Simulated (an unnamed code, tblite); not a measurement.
**The cluster B₄H+: which spin state is lowest**

Is the singlet the ground state of the cluster B₄H+? Other spin states are computed and compared level by level.

Computed with the unnamed code, Gaussian basis. Level: as each input shows.

Levels to be run: triplet, relaxed (GFN1-xTB, GFN2-xTB, PBE0-D4/def2-TZVP, PBE-D4/def2-TZVP, r2SCAN-D4/def2-TZVP, r2SCAN0-D4/def2-TZVP, B97M-V/def2-TZVP, r2SCANh-D4/def2-TZVP, CAM-B3LYP-D4/def2-TZVP, ωB97X-V/def2-TZVP, PBE+5HF/def2-TZVP, PBE+10HF/def2-TZVP, PBE+15HF/def2-TZVP, PBE+35HF/def2-TZVP, PBE+50HF/def2-TZVP, CCSD(T)/def2-TZVPP, MP2/def2-TZVP, RPA/def2-TZVP); quintet, relaxed (GFN1-xTB, GFN2-xTB, PBE0-D4/def2-TZVP, PBE-D4/def2-TZVP, r2SCAN-D4/def2-TZVP, r2SCAN0-D4/def2-TZVP, B97M-V/def2-TZVP, r2SCANh-D4/def2-TZVP, CAM-B3LYP-D4/def2-TZVP, ωB97X-V/def2-TZVP, PBE+5HF/def2-TZVP, PBE+10HF/def2-TZVP, PBE+15HF/def2-TZVP, PBE+35HF/def2-TZVP, PBE+50HF/def2-TZVP, CCSD(T)/def2-TZVPP, MP2/def2-TZVP, RPA/def2-TZVP); broken-symmetry singlet, at the geometry of the singlet (PBE0-D4/def2-TZVP, PBE-D4/def2-TZVP, r2SCAN-D4/def2-TZVP); the singlet's energies come from earlier runs.

1 further run of the same task is left out (set aside as unsound or not needed).

**1. The structure**

The geometry is that of the singlet, from an earlier relaxation (r2SCAN-D4/def2-TZVP). At that level it is the lowest of the isomers that a small search found.

5 atoms, charge 1, spin multiplicity 1.

Atoms are counted from 1 here; the program's logs count them from 0.

Bond lengths: B1–B2 1.548 Å, B1–B4 1.548 Å, B2–B3 1.604 Å, B2–B4 1.857 Å, B3–B4 1.604 Å, B3–H5 1.189 Å. Angles: B2–B1–B4 73.7°, B1–B2–B3 107.8°, B1–B2–B4 53.1°, B3–B2–B4 54.6°, B2–B3–B4 70.8°, B2–B3–H5 144.7°, B4–B3–H5 144.6°, B1–B4–B2 53.2°, B1–B4–B3 107.8°, B2–B4–B3 54.6°.

As a file:

```
B    -0.7186   -0.3931    1.5487
B     0.4984   -0.6860    0.6376
B     0.3262    0.1781   -0.7022
B    -0.9193    0.4555    0.2694
H     0.8133    0.4455   -1.7535
```

The ion is computed in the gas phase, without counter-ions or solvent.

**2. Relaxing the triplet**

The input, in.yaml:

```yaml
crystal:
  periodic: [false, false, false]
  atoms:
    - {symbol: B, position_ang: [-0.718624, -0.393072, 1.548709]}
    - {symbol: B, position_ang: [0.498376, -0.686013, 0.637563]}
    - {symbol: B, position_ang: [0.326219, 0.178118, -0.702245]}
    - {symbol: B, position_ang: [-0.919265, 0.455468, 0.269444]}
    - {symbol: H, position_ang: [0.813304, 0.445499, -1.753471]}
basis:
  gaussian: {orbitals: def2-TZVP}
total_charge: 1
magnetization: {spin_polarized: true, initial_magnetization: 2}
hamiltonian: {xc: r2scan, dispersion: d4}
scf: {lower_state_search: "off"}
output: {orbitals: {seedname: orbitals}}
relax: {f_tol: 0.02, max_steps: 100}
```

Started as:

```bash
> dft run in.yaml --threads 4 --pin off --events-out ev --progress --plain --max-ram 3916MiB
```

Output (excerpt; [...] marks lines left out):

```text
Functional definition: r2SCAN
  name "r2SCAN"
  cite "Furness, Kaplan, Ning, Perdew & Sun, J. Phys. Chem. Lett. 11, 8208 (2020) doi:10.1021/acs.jpclett.0c02405"
  cite "Furness, Kaplan, Ning, Perdew & Sun, J. Phys. Chem. Lett. 11, 9248 (2020) doi:10.1021/acs.jpclett.0c03077"
  parent r2scan
[...]
720 factors; their error is unknown
[...]
mean field -2704.09693427 eV, -99.3737294319 hartree, gradient 5.3e-6 eV, S^2 2.023192; 0 other end points of the search recorded, 0 dependent functions left out
[...]
reference -2704.09695273 eV, -99.3737301102 hartree; 11, 9 occupied and 119, 121 virtual orbitals, 720 factors
[...]
Total energy: -2704.83825663 eV, -99.4009725258 hartree
Atom 0 at    -0.783965    -0.429040     1.689617 Å, force    -0.006482    -0.003527     0.013941 eV/Å
Atom 1 at     0.389372    -0.610344     0.631109 Å, force     0.001077    -0.001048     0.000598 eV/Å
Atom 2 at     0.370496     0.202746    -0.798472 Å, force     0.006844     0.003800    -0.014851 eV/Å
Atom 3 at    -0.828364     0.370094     0.315042 Å, force    -0.001349     0.000866     0.000038 eV/Å
Atom 4 at     0.852470     0.466544    -1.837295 Å, force    -0.000090    -0.000091     0.000274 eV/Å
Dipole moment:    -0.020745    -0.011348     0.044702 e Å
Checks for a lower state left out: stability, starts, cluster_reference, orbital_swaps, neighbouring_geometries, increment
```

Wall time 7.5 s (4 threads of Arm Neoverse V1, shared host).

Step by step: (the energy doesn't fall at every step)

```tsv
step	energy from step 1 (eV)	largest force component (eV/Å)
1	0.0000	3.0291
2	-0.5195	1.4289
3	0.5358	7.8067
4	-0.7243	0.1703
5	-0.7253	0.0592
6	-0.7255	0.0149
```

Close pairs (by a distance rule), those that changed most:

```tsv
bond	before (Å)	after (Å)	change (Å)
B2–B4	1.857	1.595	-0.262
B1–B4	1.548	1.591	+0.042
B1–B2	1.548	1.591	+0.042
B2–B3	1.604	1.645	+0.041
B3–B4	1.604	1.645	+0.041
B3–H5	1.189	1.175	-0.014
```

**3. Triplet, first pass, PBE0-D4/def2-SVP**

start.molden holds the orbitals of an earlier run on this state, given as this run's starting guess.

The input, in.yaml:

```yaml
crystal:
  periodic: [false, false, false]
  atoms:
    - {symbol: B, position_ang: [-0.783965, -0.429040, 1.689617]}
    - {symbol: B, position_ang: [0.389372, -0.610344, 0.631109]}
    - {symbol: B, position_ang: [0.370496, 0.202746, -0.798472]}
    - {symbol: B, position_ang: [-0.828364, 0.370094, 0.315042]}
    - {symbol: H, position_ang: [0.852470, 0.466544, -1.837295]}
basis:
  gaussian: {orbitals: def2-SVP, initial_orbitals: start.molden}
total_charge: 1
magnetization: {spin_polarized: true, initial_magnetization: 2}
hamiltonian: {xc: pbe0, dispersion: d4}
output: {orbitals: {seedname: orbitals}}
```

Launched as before.

Output (excerpt; [...] marks lines left out):

```text
Functional definition: PBE0
  name "PBE0"
  cite "Adamo & Barone, J. Chem. Phys. 110, 6158 (1999) doi:10.1063/1.478522"
  cite "Perdew, Burke & Ernzerhof, Phys. Rev. Lett. 77, 3865 (1996) doi:10.1103/PhysRevLett.77.3865"
  parent pbe
[...]
674 factors; their error is unknown
[...]
mean field -2699.56406829 eV, -99.2071496794 hartree, gradient 1.7e-5 eV, S^2 2.021619; 7 other end points of the search recorded, 0 dependent functions left out
reference -2699.56409447 eV, -99.2071506414 hartree; 11, 9 occupied and 50, 52 virtual orbitals, 674 factors
Total energy: -2699.62606523 eV, -99.2094280248 hartree
```

It took 0.95 s on 4 threads of Arm Neoverse V1, shared host.

Report: HOMO -14.55 eV, LUMO -11.48 eV (over both spins); ⟨S²⟩ 2.022 (pure: 2.00).

**4. Triplet, GFN1-xTB**

Tight binding, by tblite at 300 K electronic temperature and without a spin-polarisation term:

```python
tblite.interface.Calculator('GFN1-xTB', numbers, positions, charge=1, uhf=2).singlepoint()
```

Energy -148.8652 eV.

**5. Triplet, GFN2-xTB**

Tight binding, by tblite at 300 K electronic temperature and without a spin-polarisation term:

```python
tblite.interface.Calculator('GFN2-xTB', numbers, positions, charge=1, uhf=2).singlepoint()
```

Energy -128.2773 eV.

**6. Triplet, PBE0-D4/def2-TZVP**

in.yaml, as its differences from that of step 3:

```diff
@@ -9,3 +9,3 @@
 basis:
-  gaussian: {orbitals: def2-SVP, initial_orbitals: start.molden}
+  gaussian: {orbitals: def2-TZVP, initial_orbitals: start.molden}
 total_charge: 1
@@ -13,2 +13,3 @@
 hamiltonian: {xc: pbe0, dispersion: d4}
+scf: {omitted_lower_state_checks: [starts]}
 output: {orbitals: {seedname: orbitals}}
```

Launched as before.

Output (excerpt; [...] marks lines left out):

```text
Functional definition: PBE0
  name "PBE0"
  cite "Adamo & Barone, J. Chem. Phys. 110, 6158 (1999) doi:10.1063/1.478522"
  cite "Perdew, Burke & Ernzerhof, Phys. Rev. Lett. 77, 3865 (1996) doi:10.1103/PhysRevLett.77.3865"
  parent pbe
[...]
720 factors; their error is unknown
[...]
mean field -2702.46979446 eV, -99.3139331466 hartree, gradient 1.6e-5 eV, S^2 2.022700; 0 other end points of the search recorded, 0 dependent functions left out
reference -2702.46982920 eV, -99.3139344233 hartree; 11, 9 occupied and 119, 121 virtual orbitals, 720 factors
Total energy: -2702.53179996 eV, -99.3162118067 hartree
Checks for a lower state left out: starts
```

It took 1.1 s on 4 threads of Arm Neoverse V1, shared host.

Report: HOMO -14.53 eV, LUMO -11.37 eV (over both spins); ⟨S²⟩ 2.023 (pure: 2.00).

**7. Triplet, PBE-D4/def2-TZVP**

in.yaml, as its differences from that of step 6:

```diff
@@ -12,3 +12,3 @@
 magnetization: {spin_polarized: true, initial_magnetization: 2}
-hamiltonian: {xc: pbe0, dispersion: d4}
+hamiltonian: {xc: pbe, dispersion: d4}
 scf: {omitted_lower_state_checks: [starts]}
```

The command is unchanged.

Output (excerpt; [...] marks lines left out):

```text
Functional definition: PBE
  name "PBE"
  cite "Perdew, Burke & Ernzerhof, Phys. Rev. Lett. 77, 3865 (1996) doi:10.1103/PhysRevLett.77.3865"
  parent pbe
[...]
720 factors; their error is unknown
[...]
mean field -2702.15055319 eV, -99.3022012463 hartree, gradient 6.7e-5 eV, S^2 2.012964; 0 other end points of the search recorded, 0 dependent functions left out
reference -2702.15059914 eV, -99.3022029348 hartree; 11, 9 occupied and 119, 121 virtual orbitals, 720 factors
Total energy: -2702.22542733 eV, -99.3049528202 hartree
Checks for a lower state left out: starts
```

It took 1 s on 4 threads of Arm Neoverse V1, shared host.

From the report: HOMO -13.39 eV, LUMO -12.35 eV (over both spins); ⟨S²⟩ 2.013 (pure: 2.00).

**8. Triplet, r2SCAN-D4/def2-TZVP**

in.yaml, as its differences from that of step 7:

```diff
@@ -12,3 +12,3 @@
 magnetization: {spin_polarized: true, initial_magnetization: 2}
-hamiltonian: {xc: pbe, dispersion: d4}
+hamiltonian: {xc: r2scan, dispersion: d4}
 scf: {omitted_lower_state_checks: [starts]}
```

The command is unchanged.

Output (excerpt; [...] marks lines left out):

```text
Functional definition: r2SCAN
  name "r2SCAN"
  cite "Furness, Kaplan, Ning, Perdew & Sun, J. Phys. Chem. Lett. 11, 8208 (2020) doi:10.1021/acs.jpclett.0c02405"
  cite "Furness, Kaplan, Ning, Perdew & Sun, J. Phys. Chem. Lett. 11, 9248 (2020) doi:10.1021/acs.jpclett.0c03077"
  parent r2scan
[...]
720 factors; their error is unknown
[...]
mean field -2704.82253515 eV, -99.4003947722 hartree, gradient 1.9e-5 eV, S^2 2.027374; 0 other end points of the search recorded, 0 dependent functions left out
reference -2704.82255373 eV, -99.4003954549 hartree; 11, 9 occupied and 119, 121 virtual orbitals, 720 factors
Total energy: -2704.83825663 eV, -99.4009725259 hartree
Checks for a lower state left out: starts
```

Wall time 1.9 s (4 threads of Arm Neoverse V1, shared host).

From the report: HOMO -13.72 eV, LUMO -12.02 eV (over both spins); ⟨S²⟩ 2.027 (pure: 2.00).

**9. Triplet, r2SCAN0-D4/def2-TZVP**

in.yaml, as its differences from that of step 8:

```diff
@@ -12,3 +12,3 @@
 magnetization: {spin_polarized: true, initial_magnetization: 2}
-hamiltonian: {xc: r2scan, dispersion: d4}
+hamiltonian: {xc: {name: r2SCAN0}, dispersion: d4}
 scf: {omitted_lower_state_checks: [starts]}
```

The command is unchanged.

Output (excerpt; [...] marks lines left out):

```text
Functional definition: r2SCAN0
  name "r2SCAN0"
  cite "Bursch, Neugebauer, Ehlert & Grimme, J. Chem. Phys. 156, 134105 (2022) doi:10.1063/5.0086040"
  cite "Furness, Kaplan, Ning, Perdew & Sun, J. Phys. Chem. Lett. 11, 8208 (2020) doi:10.1021/acs.jpclett.0c02405"
  cite "Furness, Kaplan, Ning, Perdew & Sun, J. Phys. Chem. Lett. 11, 9248 (2020) doi:10.1021/acs.jpclett.0c03077"
  parent r2scan
[...]
720 factors; their error is unknown
[...]
mean field -2704.46480687 eV, -99.3872485004 hartree, gradient 5.7e-6 eV, S^2 2.035054; 0 other end points of the search recorded, 0 dependent functions left out
reference -2704.46482149 eV, -99.3872490378 hartree; 11, 9 occupied and 119, 121 virtual orbitals, 720 factors
Total energy: -2704.48391544 eV, -99.3879507275 hartree
Checks for a lower state left out: starts
```

It took 4.1 s on 4 threads of Arm Neoverse V1, shared host.

From the report: HOMO -14.78 eV, LUMO -11.11 eV (over both spins); ⟨S²⟩ 2.035 (pure: 2.00).

**10. Triplet, B97M-V/def2-TZVP**

in.yaml, as its differences from that of step 9:

```diff
@@ -12,3 +12,3 @@
 magnetization: {spin_polarized: true, initial_magnetization: 2}
-hamiltonian: {xc: {name: r2SCAN0}, dispersion: d4}
+hamiltonian: {xc: {name: B97M-V}}
 scf: {omitted_lower_state_checks: [starts]}
```

The command is unchanged.

Output (excerpt; [...] marks lines left out):

```text
Functional definition: B97M-V
  name "B97M-V"
  cite "Mardirossian & Head-Gordon, J. Chem. Phys. 142, 074111 (2015) doi:10.1063/1.4907719"
  cite "Becke, J. Chem. Phys. 107, 8554 (1997) doi:10.1063/1.475007"
  cite "Vydrov & Van Voorhis, J. Chem. Phys. 133, 244103 (2010) doi:10.1063/1.3521275"
  # Of w^i u^j: cxij and so on, Table III.
[...]
  gx(w, u) = cx00 + cx01*u + cx02*u^2 + (cx10 + cx11*u)*w
[...]
      + integral(e_c_pw_mod_opposite_spin*gos(b97_w_opposite, b97_u_opposite)) + vv10(b, c)
[...]
720 factors; their error is unknown
[...]
mean field -2708.08986402 eV, -99.5204668933 hartree, gradient 5.7e-5 eV, S^2 2.015755; 0 other end points of the search recorded, 0 dependent functions left out
reference -2708.08992943 eV, -99.5204692974 hartree; 11, 9 occupied and 119, 121 virtual orbitals, 720 factors
Total energy: -2708.08992943 eV, -99.5204692974 hartree
Checks for a lower state left out: starts
```

Run time: 2.9 s. Hardware: 4 threads of Arm Neoverse V1, shared host.

From the report: HOMO -13.39 eV, LUMO -12.22 eV (over both spins); ⟨S²⟩ 2.016 (pure: 2.00).

**11. Triplet, r2SCANh-D4/def2-TZVP**

in.yaml, as its differences from that of step 10:

```diff
@@ -12,3 +12,3 @@
 magnetization: {spin_polarized: true, initial_magnetization: 2}
-hamiltonian: {xc: {name: B97M-V}}
+hamiltonian: {xc: {name: r2SCANh}, dispersion: d4}
 scf: {omitted_lower_state_checks: [starts]}
```

The command is unchanged.

Output (excerpt; [...] marks lines left out):

```text
Functional definition: r2SCANh
  name "r2SCANh"
  cite "Bursch, Neugebauer, Ehlert & Grimme, J. Chem. Phys. 156, 134105 (2022) doi:10.1063/5.0086040"
  cite "Furness, Kaplan, Ning, Perdew & Sun, J. Phys. Chem. Lett. 11, 8208 (2020) doi:10.1021/acs.jpclett.0c02405"
  cite "Furness, Kaplan, Ning, Perdew & Sun, J. Phys. Chem. Lett. 11, 9248 (2020) doi:10.1021/acs.jpclett.0c03077"
  parent r2scan
[...]
720 factors; their error is unknown
[...]
mean field -2704.67252469 eV, -99.3948819893 hartree, gradient 1.9e-5 eV, S^2 2.030382; 0 other end points of the search recorded, 0 dependent functions left out
reference -2704.67254168 eV, -99.3948826138 hartree; 11, 9 occupied and 119, 121 virtual orbitals, 720 factors
Total energy: -2704.68957876 eV, -99.3955087148 hartree
Checks for a lower state left out: starts
```

It took 2.4 s on 4 threads of Arm Neoverse V1, shared host.

Report: HOMO -14.14 eV, LUMO -11.66 eV (over both spins); ⟨S²⟩ 2.030 (pure: 2.00).

**12. Triplet, CAM-B3LYP-D4/def2-TZVP**

in.yaml, as its differences from that of step 11:

```diff
@@ -12,3 +12,3 @@
 magnetization: {spin_polarized: true, initial_magnetization: 2}
-hamiltonian: {xc: {name: r2SCANh}, dispersion: d4}
+hamiltonian: {xc: {name: CAM-B3LYP}, dispersion: d4}
 scf: {omitted_lower_state_checks: [starts]}
```

Launched as before.

Output (excerpt; [...] marks lines left out):

```text
Functional definition: CAM-B3LYP
  name "CAM-B3LYP"
  cite "Yanai, Tew & Handy, Chem. Phys. Lett. 393, 51 (2004) doi:10.1016/j.cplett.2004.06.011"
  cite "Iikura, Tsuneda, Yanai & Hirao, J. Chem. Phys. 115, 3540 (2001) doi:10.1063/1.1383587"
  cite "Becke, Phys. Rev. A 38, 3098 (1988) doi:10.1103/PhysRevA.38.3098"
  cite "Lee, Yang & Parr, Phys. Rev. B 37, 785 (1988) doi:10.1103/PhysRevB.37.785"
[...]
720 factors; their error is unknown
225 factors; integrals over basis functions are off by at most 2.1e-5 eV
[...]
mean field -2703.88213658 eV, -99.3658357623 hartree, gradient 1.9e-5 eV, S^2 2.022452; 0 other end points of the search recorded, 0 dependent functions left out
reference -2703.88224841 eV, -99.3658398717 hartree; 11, 9 occupied and 119, 121 virtual orbitals, 720 factors
Total energy: -2703.94528286 eV, -99.3681563452 hartree
Checks for a lower state left out: starts
```

Run time: 1.8 s. Hardware: 4 threads of Arm Neoverse V1, shared host.

Report: HOMO -15.77 eV, LUMO -10.26 eV (over both spins); ⟨S²⟩ 2.022 (pure: 2.00).

**13. Triplet, ωB97X-V/def2-TZVP**

in.yaml, as its differences from that of step 12:

```diff
@@ -12,3 +12,3 @@
 magnetization: {spin_polarized: true, initial_magnetization: 2}
-hamiltonian: {xc: {name: CAM-B3LYP}, dispersion: d4}
+hamiltonian: {xc: {name: wB97X-V}}
 scf: {omitted_lower_state_checks: [starts]}
```

Launched as before.

Output (excerpt; [...] marks lines left out):

```text
Functional definition: wB97X-V
  name "wB97X-V"
  cite "Mardirossian & Head-Gordon, Phys. Chem. Chem. Phys. 16, 9904 (2014) doi:10.1039/C3CP54374A"
  cite "Becke, J. Chem. Phys. 107, 8554 (1997) doi:10.1063/1.475007"
  cite "Vydrov & Van Voorhis, J. Chem. Phys. 133, 244103 (2010) doi:10.1063/1.3521275"
[...]
      + integral(e_c_pw_opposite_spin*poly(b97_u_opposite, cos0, cos1)) + vv10(b, c)
[...]
720 factors; their error is unknown
205 factors; integrals over basis functions are off by at most 1.1e-5 eV
[...]
mean field -2705.30306449 eV, -99.4180538999 hartree, gradient 9.8e-6 eV, S^2 2.022001; 0 other end points of the search recorded, 0 dependent functions left out
reference -2705.30306333 eV, -99.4180538572 hartree; 11, 9 occupied and 119, 121 virtual orbitals, 720 factors
Total energy: -2705.30306333 eV, -99.4180538572 hartree
Checks for a lower state left out: starts
```

Run time: 7.5 s. Hardware: 4 threads of Arm Neoverse V1, shared host.

From the report: HOMO -16.69 eV, LUMO -9.29 eV (over both spins); ⟨S²⟩ 2.022 (pure: 2.00).

**14. Triplet, PBE+5HF/def2-TZVP**

in.yaml, as its differences from that of step 13:

```diff
@@ -12,3 +12,3 @@
 magnetization: {spin_polarized: true, initial_magnetization: 2}
-hamiltonian: {xc: {name: wB97X-V}}
+hamiltonian: {xc: {text: "exchange = 0.95*pbe_x + 0.05*exact_x\ncorrelation = pbe_c"}}
 scf: {omitted_lower_state_checks: [starts]}
```

Launched as before.

Output (excerpt; [...] marks lines left out):

```text
Functional definition: unnamed
[...]
720 factors; their error is unknown
[...]
mean field -2702.20321420 eV, -99.3041365028 hartree, gradient 5.6e-5 eV, S^2 2.014718; 0 other end points of the search recorded, 0 dependent functions left out
reference -2702.20325791 eV, -99.3041381092 hartree; 11, 9 occupied and 119, 121 virtual orbitals, 720 factors
Total energy: -2702.20325791 eV, -99.3041381092 hartree
Checks for a lower state left out: starts
```

Wall time 1.1 s (4 threads of Arm Neoverse V1, shared host).

From the report: HOMO -13.61 eV, LUMO -12.15 eV (over both spins); ⟨S²⟩ 2.015 (pure: 2.00).

**15. Triplet, PBE+10HF/def2-TZVP**

in.yaml, as its differences from that of step 14:

```diff
@@ -12,3 +12,3 @@
 magnetization: {spin_polarized: true, initial_magnetization: 2}
-hamiltonian: {xc: {text: "exchange = 0.95*pbe_x + 0.05*exact_x\ncorrelation = pbe_c"}}
+hamiltonian: {xc: {text: "exchange = 0.90*pbe_x + 0.10*exact_x\ncorrelation = pbe_c"}}
 scf: {omitted_lower_state_checks: [starts]}
```

Launched as before.

Output (excerpt; [...] marks lines left out):

```text
Functional definition: unnamed
[...]
720 factors; their error is unknown
[...]
mean field -2702.26157954 eV, -99.3062813893 hartree, gradient 2.2e-5 eV, S^2 2.016580; 0 other end points of the search recorded, 0 dependent functions left out
reference -2702.26162101 eV, -99.3062829136 hartree; 11, 9 occupied and 119, 121 virtual orbitals, 720 factors
Total energy: -2702.26162101 eV, -99.3062829136 hartree
Checks for a lower state left out: starts
```

Run time: 1.1 s. Hardware: 4 threads of Arm Neoverse V1, shared host.

From the report: HOMO -13.83 eV, LUMO -11.95 eV (over both spins); ⟨S²⟩ 2.017 (pure: 2.00).

**16. Triplet, PBE+15HF/def2-TZVP**

in.yaml, as its differences from that of step 15:

```diff
@@ -12,3 +12,3 @@
 magnetization: {spin_polarized: true, initial_magnetization: 2}
-hamiltonian: {xc: {text: "exchange = 0.90*pbe_x + 0.10*exact_x\ncorrelation = pbe_c"}}
+hamiltonian: {xc: {text: "exchange = 0.85*pbe_x + 0.15*exact_x\ncorrelation = pbe_c"}}
 scf: {omitted_lower_state_checks: [starts]}
```

Launched as before.

Output (excerpt; [...] marks lines left out):

```text
Functional definition: unnamed
[...]
720 factors; their error is unknown
[...]
mean field -2702.32553694 eV, -99.3086317807 hartree, gradient 1.6e-5 eV, S^2 2.018539; 0 other end points of the search recorded, 0 dependent functions left out
reference -2702.32557618 eV, -99.3086332226 hartree; 11, 9 occupied and 119, 121 virtual orbitals, 720 factors
Total energy: -2702.32557618 eV, -99.3086332226 hartree
Checks for a lower state left out: starts
```

Run time: 1.1 s. Hardware: 4 threads of Arm Neoverse V1, shared host.

From the report: HOMO -14.06 eV, LUMO -11.76 eV (over both spins); ⟨S²⟩ 2.019 (pure: 2.00).

**17. Triplet, PBE+35HF/def2-TZVP**

in.yaml, as its differences from that of step 16:

```diff
@@ -12,3 +12,3 @@
 magnetization: {spin_polarized: true, initial_magnetization: 2}
-hamiltonian: {xc: {text: "exchange = 0.85*pbe_x + 0.15*exact_x\ncorrelation = pbe_c"}}
+hamiltonian: {xc: {text: "exchange = 0.65*pbe_x + 0.35*exact_x\ncorrelation = pbe_c"}}
 scf: {omitted_lower_state_checks: [starts]}
```

Launched as before.

Output (excerpt; [...] marks lines left out):

```text
Functional definition: unnamed
[...]
804 factors; their error is unknown
[...]
mean field -2702.63517840 eV, -99.3200108944 hartree, gradient 1.3e-5 eV, S^2 2.027113; 0 other end points of the search recorded, 0 dependent functions left out
reference -2702.63520863 eV, -99.3200120051 hartree; 11, 9 occupied and 119, 121 virtual orbitals, 804 factors
Total energy: -2702.63520863 eV, -99.3200120051 hartree
Checks for a lower state left out: starts
```

Wall time 1.2 s (4 threads of Arm Neoverse V1, shared host).

HOMO -15.00 eV, LUMO -10.98 eV (over both spins); ⟨S²⟩ 2.027 (pure: 2.00).

**18. Triplet, PBE+50HF/def2-TZVP**

in.yaml, as its differences from that of step 17:

```diff
@@ -12,3 +12,3 @@
 magnetization: {spin_polarized: true, initial_magnetization: 2}
-hamiltonian: {xc: {text: "exchange = 0.65*pbe_x + 0.35*exact_x\ncorrelation = pbe_c"}}
+hamiltonian: {xc: {text: "exchange = 0.50*pbe_x + 0.50*exact_x\ncorrelation = pbe_c"}}
 scf: {omitted_lower_state_checks: [starts]}
```

Same command.

Output (excerpt; [...] marks lines left out):

```text
Functional definition: unnamed
[...]
880 factors; their error is unknown
[...]
mean field -2702.92092765 eV, -99.3305119856 hartree, gradient 1.2e-5 eV, S^2 2.034037; 0 other end points of the search recorded, 0 dependent functions left out
reference -2702.92095105 eV, -99.3305128455 hartree; 11, 9 occupied and 119, 121 virtual orbitals, 880 factors
Total energy: -2702.92095105 eV, -99.3305128455 hartree
Checks for a lower state left out: starts
```

It took 2.5 s on 4 threads of Arm Neoverse V1, shared host.

HOMO -15.74 eV, LUMO -10.40 eV (over both spins); ⟨S²⟩ 2.034 (pure: 2.00).

[end of part 1 of 3]
